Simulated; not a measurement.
**AlBH (quartet): inputs that go wrong at scale of all distances = 1.781**

3 inputs are run for AlBH (quartet) as typed; the log has to tell whether the result can be used and what must change.

The runs use an electronic-structure code, Gaussian basis; the settings change from run to run.

20 further runs of the same task are left out: 13 that didn't finish, 7 set aside as unsound or not needed. Runs told in other sessions of the task aren't counted.

## (1) The geometry

The geometry derives from a PBE0/def2-TZVP stationary point (not a proven minimum). All distances are scaled together.

3 atoms, charge 0, spin multiplicity 4.

Atoms are counted from 1 here; the program's logs count them from 0.

No contacts short enough for the rule that draws bonds.

## (2) Try 1

in.yaml reads:

```yaml
crystal:
  periodic: [false, false, false]
  atoms:
    - {symbol: B, position_ang: [0.000000, 0.000000, 3.236077]}
    - {symbol: Al, position_ang: [0.000000, 0.000000, -0.213720]}
    - {symbol: H, position_ang: [0.000000, 0.000000, -3.022357]}
basis:
  gaussian: {orbitals: 6-31G}
magnetization: {spin_polarized: false, initial_magnetization: 3}
correlation: {method: fic_mrcisd_q, electrons: outside_noble_gas, active_space: {window: {electrons: 5, orbitals: 4}, states: [{multiplicity: 4, weights: [1, 0.5, 1]}]}}
```

Launch:

```sh
$ dft run in.yaml --threads 1 --pin off --events-out ev --progress --plain --max-ram 2393MiB
```

The program printed:

```text
Functional definition: HF
  name "HF"
  cite "Fock, Z. Phys. 61, 126 (1930) doi:10.1007/BF01340294"
  parent pbe
  exchange = exact_x
  correlation = 0
498 factors; integrals over basis functions are off by at most 1.1e-7 eV
mean field evaluation 1: about -7258.6177 eV, gradient 8.9e0 eV
mean field evaluation 2: about -7258.6188 eV, gradient 8.9e0 eV
mean field evaluation 4: about -7260.4570 eV, gradient 2.5e0 eV
mean field evaluation 8: about -7260.5660 eV, gradient 5.2e-1 eV
mean field evaluation 16: about -7261.9169 eV, gradient 8.2e-1 eV
mean field evaluation 32: about -7262.0500 eV, gradient 3.0e-2 eV
mean field evaluation 64: about -7262.0499 eV, gradient 3.8e-5 eV
mean field evaluation 96: about -7261.9432 eV, gradient 4.0e-5 eV
mean field evaluation 128: about -7262.0197 eV, gradient 2.6e-1 eV
mean field evaluation 160: about -7261.9432 eV, gradient 3.7e-5 eV
mean field evaluation 192: about -7262.0515 eV, gradient 1.3e-1 eV
mean field evaluation 224: about -7260.5668 eV, gradient 2.9e-5 eV
mean field -7262.04993332 eV, -266.8754126551 hartree, gradient 2.5e-6 eV, S^2 3.750000; 21 other end points of the search recorded, 0 dependent functions left out
[... 1 line left out ...]
state -7261.67616698 eV, -266.8616769956 hartree
state -7256.97386937 eV, -266.6888707457 hartree
state -7256.41097914 eV, -266.6681849113 hartree
contracted CI cycle   1: correlation 0.00000000 eV, 0.0000000000 hartree, residual 6.95e0 eV
contracted CI cycle   2: correlation -2.09834045 eV, -0.0771125892 hartree, residual 1.88e0 eV
contracted CI cycle   3: correlation -2.24246904 eV, -0.0824092172 hartree, residual 6.24e-1 eV
contracted CI cycle   4: correlation -2.25732497 eV, -0.0829551625 hartree, residual 2.66e-1 eV
contracted CI cycle   5: correlation -2.26237512 eV, -0.0831407521 hartree, residual 2.25e-1 eV
contracted CI cycle   6: correlation -2.26568139 eV, -0.0832622552 hartree, residual 1.80e-1 eV
contracted CI cycle   7: correlation -2.26695947 eV, -0.0833092238 hartree, residual 7.67e-2 eV
contracted CI cycle   8: correlation -2.26717570 eV, -0.0833171702 hartree, residual 3.79e-2 eV
contracted CI cycle   9: correlation -2.26720732 eV, -0.0833183321 hartree, residual 1.22e-2 eV
contracted CI cycle  10: correlation -2.26721186 eV, -0.0833184989 hartree, residual 5.21e-3 eV
contracted CI cycle  11: correlation -2.26721283 eV, -0.0833185349 hartree, residual 2.49e-3 eV
contracted CI cycle  12: correlation -2.26721310 eV, -0.0833185447 hartree, residual 1.40e-3 eV
contracted CI cycle  13: correlation -2.26721318 eV, -0.0833185474 hartree, residual 8.21e-4 eV
state -7261.67616698 eV, -266.8616769956 hartree; corrected -7264.25874292 eV, -266.9565849110 hartree
contracted CI cycle   1: correlation 0.00000000 eV, 0.0000000000 hartree, residual 8.02e0 eV
contracted CI cycle   2: correlation -3.12173938 eV, -0.1147218061 hartree, residual 2.82e0 eV
contracted CI cycle   3: correlation -3.53169509 eV, -0.1297874006 hartree, residual 1.14e0 eV
contracted CI cycle   4: correlation -3.58640617 eV, -0.1317979956 hartree, residual 4.88e-1 eV
contracted CI cycle   5: correlation -3.59692435 eV, -0.1321845318 hartree, residual 2.03e-1 eV
contracted CI cycle   6: correlation -3.59851021 eV, -0.1322428112 hartree, residual 7.31e-2 eV
contracted CI cycle   7: correlation -3.59875623 eV, -0.1322518520 hartree, residual 2.52e-2 eV
contracted CI cycle   8: correlation -3.59879479 eV, -0.1322532692 hartree, residual 1.39e-2 eV
contracted CI cycle   9: correlation -3.59880410 eV, -0.1322536112 hartree, residual 7.20e-3 eV
contracted CI cycle  10: correlation -3.59880720 eV, -0.1322537253 hartree, residual 4.30e-3 eV
contracted CI cycle  11: correlation -3.59880847 eV, -0.1322537720 hartree, residual 2.96e-3 eV
contracted CI cycle  12: correlation -3.59880902 eV, -0.1322537920 hartree, residual 1.79e-3 eV
contracted CI cycle  13: correlation -3.59880920 eV, -0.1322537986 hartree, residual 1.07e-3 eV
contracted CI cycle  14: correlation -3.59880926 eV, -0.1322538010 hartree, residual 7.13e-4 eV
[... 260 lines left out ...]
contracted CI cycle 255: correlation -1.81560470 eV, -0.0667222420 hartree, residual 1.41e0 eV
contracted CI cycle 256: correlation -1.59768553 eV, -0.0587138602 hartree, residual 1.50e0 eV
contracted CI cycle 257: correlation -1.72770128 eV, -0.0634918509 hartree, residual 9.77e-1 eV
contracted CI cycle 258: correlation -2.18155615 eV, -0.0801707100 hartree, residual 3.40e0 eV
contracted CI cycle 259: correlation -1.66835262 eV, -0.0613108280 hartree, residual 8.69e-1 eV
contracted CI cycle 260: correlation -1.71412703 eV, -0.0629930064 hartree, residual 7.55e-1 eV
contracted CI cycle 261: correlation -1.62194604 eV, -0.0596054176 hartree, residual 1.64e0 eV
contracted CI cycle 262: correlation -1.68045429 eV, -0.0617555559 hartree, residual 6.16e-1 eV
contracted CI cycle 263: correlation -1.72864669 eV, -0.0635265941 hartree, residual 1.02e0 eV
contracted CI cycle 264: correlation 2.08189049 eV, 0.0765080642 hartree, residual 9.03e0 eV
contracted CI cycle 265: correlation -1.72849148 eV, -0.0635208901 hartree, residual 4.20e-1 eV
contracted CI cycle 266: correlation -1.74600650 eV, -0.0641645555 hartree, residual 5.07e-1 eV
contracted CI cycle 267: correlation -1.71602908 eV, -0.0630629053 hartree, residual 7.16e-1 eV
contracted CI cycle 268: correlation -1.73935876 eV, -0.0639202553 hartree, residual 4.64e-1 eV
contracted CI cycle 269: correlation -1.86183278 eV, -0.0684210927 hartree, residual 2.13e0 eV
contracted CI cycle 270: correlation -1.70054916 eV, -0.0624940290 hartree, residual 7.06e-1 eV
contracted CI cycle 271: correlation -1.85093906 eV, -0.0680207560 hartree, residual 2.23e0 eV
contracted CI cycle 272: correlation 2.50390402 eV, 0.0920167754 hartree, residual 9.56e0 eV
contracted CI cycle 273: correlation -1.90887011 eV, -0.0701496825 hartree, residual 8.99e-1 eV
contracted CI cycle 274: correlation -1.59671971 eV, -0.0586783671 hartree, residual 4.98e0 eV
contracted CI cycle 275: correlation -1.84885155 eV, -0.0679440412 hartree, residual 1.10e0 eV
contracted CI cycle 276: correlation -2.25434387 eV, -0.0828456090 hartree, residual 2.76e0 eV
contracted CI cycle 277: correlation -1.79971625 eV, -0.0661383521 hartree, residual 1.41e0 eV
contracted CI cycle 278: correlation -1.90298265 eV, -0.0699333226 hartree, residual 1.13e0 eV
contracted CI cycle 279: correlation -1.56332369 eV, -0.0574510861 hartree, residual 3.53e0 eV
contracted CI cycle 280: correlation -1.80311920 eV, -0.0662634083 hartree, residual 9.85e-1 eV
contracted CI cycle 281: correlation -1.94042543 eV, -0.0713093192 hartree, residual 2.04e0 eV
contracted CI cycle 282: correlation -1.71901773 eV, -0.0631727363 hartree, residual 1.29e0 eV
contracted CI cycle 283: correlation -1.82820185 eV, -0.0671851786 hartree, residual 1.25e0 eV
contracted CI cycle 284: correlation -2.10031929 eV, -0.0771853104 hartree, residual 2.86e0 eV
contracted CI cycle 285: correlation -1.75268123 eV, -0.0644098472 hartree, residual 1.10e0 eV
contracted CI cycle 286: correlation -1.84425701 eV, -0.0677751952 hartree, residual 1.30e0 eV
contracted CI cycle 287: correlation -1.53404933 eV, -0.0563752732 hartree, residual 2.97e0 eV
contracted CI cycle 288: correlation -1.73367106 eV, -0.0637112364 hartree, residual 1.02e0 eV
contracted CI cycle 289: correlation -1.88878445 eV, -0.0694115483 hartree, residual 2.21e0 eV
contracted CI cycle 290: correlation -1.64958797 eV, -0.0606212399 hartree, residual 1.35e0 eV
contracted CI cycle 291: correlation -1.72759320 eV, -0.0634878790 hartree, residual 9.78e-1 eV
contracted CI cycle 292: correlation -2.16026147 eV, -0.0793881448 hartree, residual 4.45e0 eV
contracted CI cycle 293: correlation -1.67511881 eV, -0.0615594808 hartree, residual 7.54e-1 eV
contracted CI cycle 294: correlation -1.73288128 eV, -0.0636822124 hartree, residual 1.37e0 eV
contracted CI cycle 295: correlation -1.62935489 eV, -0.0598776879 hartree, residual 1.11e0 eV
contracted CI cycle 296: correlation -1.67830263 eV, -0.0616764840 hartree, residual 6.48e-1 eV
contracted CI cycle 297: correlation -1.76163000 eV, -0.0647387086 hartree, residual 1.58e0 eV
contracted CI cycle 298: correlation -1.64331715 eV, -0.0603907914 hartree, residual 1.15e0 eV
contracted CI cycle 299: correlation -1.69209575 eV, -0.0621833719 hartree, residual 6.41e-1 eV
contracted CI cycle 300: correlation -1.79452909 eV, -0.0659477276 hartree, residual 2.29e0 eV
state -7256.41097914 eV, -266.6681849113 hartree; corrected -7259.12552721 eV, -266.7679427131 hartree
an earlier search ended where averaged states of different weights were degenerate, so these states were given the mean of their weights and the orbitals were optimised with it; in the result, neighbours among these states lie up to 5.6e-1 eV apart
WARN: the results are in doubt because the states' residual is 2.3e0 eV, above 1.3e-3 eV
Total energy: -7262.25529080 eV, -266.8829594033 hartree
In doubt: the states' residual is 2.3e0 eV, above 1.3e-3 eV
```

It took 1.8 s on 1 thread of INTEL XEON PLATINUM 8581C at 2.30GHz, shared host.

Diagnosis: The run did not converge.

## (3) Try 2

in.yaml reads:

```yaml
crystal:
  periodic: [false, false, false]
  atoms:
    - {symbol: B, position_ang: [0.000000, 0.000000, 3.236077]}
    - {symbol: Al, position_ang: [0.000000, 0.000000, -0.213720]}
    - {symbol: H, position_ang: [0.000000, 0.000000, -3.022357]}
basis:
  gaussian: {orbitals: def2-mTZVP, point_charges: [{charge: 1.00, position_ang: [4.699, 0.134, 0.065]}]}
magnetization: {spin_polarized: true, initial_magnetization: 3}
correlation: {method: ccsdt_q_b, electrons: outside_noble_gas, diis_vectors: 12}
scf: {lower_state_search: off}
symmetry: c1
output: {forces: true}
```

Same command.

The program printed:

```text
Error: YAML parse error: error: line 12 column 1: unknown field `symmetry`, expected one of crystal, accuracy, basis, kpoints, hamiltonian, magnetization, projection, total_charge, correlation, batch, efield, external_charges, scf, relax, neb, saddle, md, ramp, phonons, dielectric, real_time, elastic, magnetic_configurations, gw, evaluate, workflow, output, checkpoint, execution
  --> <input>:12:1
   |
10 | correlation: {method: ccsdt_q_b, electrons: outside_noble_gas, di…
11 | scf: {lower_state_search: off}
12 | symmetry: c1
   | ^ unknown field `symmetry`, expected one of crystal, accuracy, basis, kpoints, hamiltonian, magnetization, projection, total_charge, correlation, batch, efield, external_charges, scf, relax, neb, saddle, md, ramp, phonons, dielectric, real_time, elastic, magnetic_configurations, gw, evaluate, workflow, output, checkpoint, execution
13 | output: {forces: true}
   |
```

Run time: 0.03 s. Hardware: 1 thread of INTEL XEON PLATINUM 8581C at 2.30GHz, shared host.

Diagnosis: The run was refused. The input holds a key that the program doesn't read here. Cure: remove it or spell it as the reference does.

## (4) Try 3

in.yaml reads:

```yaml
crystal:
  periodic: [false, false, false]
  atoms:
    - {symbol: B, position_ang: [0.000000, 0.000000, 3.236077]}
    - {symbol: Al, position_ang: [0.000000, 0.000000, -0.213720]}
    - {symbol: H, position_ang: [0.000000, 0.000000, -3.022357]}
basis:
  gaussian: {orbitals: 6-31G}
magnetization: {spin_polarized: false, initial_magnetization: 3}
correlation: {method: sc_nevpt2, electrons: valence, active_space: {window: {electrons: 2, orbitals: 200}}}
```

Launched as before.

The program printed:

```text
Functional definition: HF
  name "HF"
  cite "Fock, Z. Phys. 61, 126 (1930) doi:10.1007/BF01340294"
  parent pbe
  exchange = exact_x
  correlation = 0
296 factors; integrals over basis functions are off by at most 2.2e-4 eV
mean field evaluation 1: about -7258.6109 eV, gradient 8.9e0 eV
mean field evaluation 2: about -7258.6225 eV, gradient 8.9e0 eV
mean field evaluation 4: about -7260.4579 eV, gradient 2.7e0 eV
mean field evaluation 8: about -7260.5534 eV, gradient 1.3e0 eV
mean field evaluation 16: about -7261.2823 eV, gradient 2.4e0 eV
mean field evaluation 32: about -7262.0345 eV, gradient 8.3e-1 eV
mean field evaluation 64: about -7259.7719 eV, gradient 1.3e-2 eV
mean field evaluation 96: about -7261.8526 eV, gradient 1.3e-1 eV
mean field evaluation 128: about -7259.9442 eV, gradient 5.1e-4 eV
mean field evaluation 160: about -7262.0200 eV, gradient 2.6e-1 eV
mean field evaluation 192: about -7261.9431 eV, gradient 2.9e-5 eV
mean field evaluation 224: about -7261.1583 eV, gradient 2.3e0 eV
mean field evaluation 256: about -7260.5507 eV, gradient 1.3e0 eV
mean field evaluation 288: about -7262.0417 eV, gradient 7.7e-1 eV
mean field -7262.04982181 eV, -266.8754085572 hartree, gradient 7.4e-7 eV, S^2 3.750000; 21 other end points of the search recorded, 0 dependent functions left out
reference -7262.04982181 eV, -266.8754085572 hartree; 11, 8 occupied and 13, 16 virtual orbitals, 296 factors
Error: 2 electrons in 200 orbitals form no window around the highest filled level of the reference
```

Wall time 0.42 s (1 thread of INTEL XEON PLATINUM 8581C at 2.30GHz, shared host).

What is wrong: The run stopped with an error. The active window can't be built from these electrons and orbitals. Fix: choose counts that fit the spin, the electrons and the basis.

## (5) Summary

```csv
try,level,ended,cause,time
1,"MRCISD+Q(5,4)/6-31G",not converged,see the log,1.8 s
2,CCSDT(Q)/B on UHF/def2-mTZVP,refused,the input holds a key that the program doesn't read here,0.03 s
3,"NEVPT2(2,200)/6-31G",stopped by an error,the active window can't be built from these electrons and orbitals,0.42 s
```

1 not converged, 1 refused, 1 stopped by an error.

Hardware used for the timed runs behind this: one thread of Intel Xeon Platinum 8581C. The machines were shared, and the program was a development build.
